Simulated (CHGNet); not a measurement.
# Zinc-blende CuCl

Calculation: the machine-learned potential CHGNet-r²SCAN (trained on r²SCAN data).

Cell (relaxed at this level):

```
CELL_PARAMETERS angstrom
      0.00000     2.67925     2.67925
      2.67925     0.00000     2.67925
      2.67925     2.67925     0.00000
ATOMIC_POSITIONS crystal
  Cu 0.00000 0.00000 0.00000
  Cl 0.75000 0.75000 0.75000
```

For zinc-blende CuCl, the lattice constant a is 5.358 Å and the volume per atom is 19.23 Å³/atom.

Measured, for comparison: lattice constant a 5.409 Å, equilibrium volume per atom 19.79 Å³/atom (low temperature, extrapolated to low temperature; as tabulated in arXiv:1206.3780). Computed (rounded) less measured: lattice constant a -0.9 %, equilibrium volume per atom -2.8 %.

A machine-learned potential is trained on density-functional data: it inherits that level's misses and adds fitting errors of its own.

Note: negative: at this level the crystal gains energy by rearranging, so this bulk phase is not the stable one; the model gives imaginary modes for this phase (in the spectrum interpolated from a supercell).
